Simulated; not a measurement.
## Computed properties of NbAu₂

NbAu₂:
```xyz
3
Lattice="4.6907 0.0000 0.0000 -2.3454 4.0623 0.0000 0.0000 0.0000 2.7615" Properties=species:S:1:pos:R:3 pbc="T T T"
Nb     0.0000     0.0000     0.0000
Au     2.3454     1.3541     1.3808
Au     0.0000     2.7082     1.3808
```

Space group P6/mmm (No. 191); conventional cell a = b = 4.6907 Å, c = 2.7615 Å, α = β = 90.00°, γ = 120.00°.

Method: DFT-PBE with PAW potentials. Structure relaxed to zero pressure with the same functional. Other levels are named where they apply.

Cell and energy:

```yaml
volume_per_atom: 17.54 Å³
density: 15.36 g/cm³
Formation energy from the elements (no fitted shifts): -0.16 eV/atom
```

Electronic structure:

```yaml
electronic_character: metallic (no gap)
Density of states at the Fermi level: 0.30 states/eV per atom (mean over ±0.08 eV)
```

Measured values beside these (the calculation is for a static lattice, so differences also hold thermal and zero-point effects unless the basis says static lattice):

```tsv
quantity	measured	PBE	basis and source
ΔH_f (eV/atom)	-0.14	-0.16	room temperature; 298 K; as given in Amanda Wang, Ryan Kingsbury, Matthew McDermott et al., Scientific Reports (2021), doi:10.1038/s41598-021-94550-5
```

The first step of the workflow began from a Materials Project structure, measured or hypothetical; the Crystallography Open Database files this formula in space group No. 191, but the cells were not matched. Whether it is the stable phase at ambient conditions was not checked. The cell was relaxed with PBE under the symmetry of its start; whether a distortion lowers the energy is not shown. The run is not spin-polarised. Axis ratios of metals converge slowly with the k-mesh, so a and c are less sure than the volume. The references are the lowest solids computed at this level, not always the standard phases. Scalar-relativistic: spin–orbit coupling is off unless named, which matters more the heavier the elements.

Potentials: the later of the program's two PAW sets.
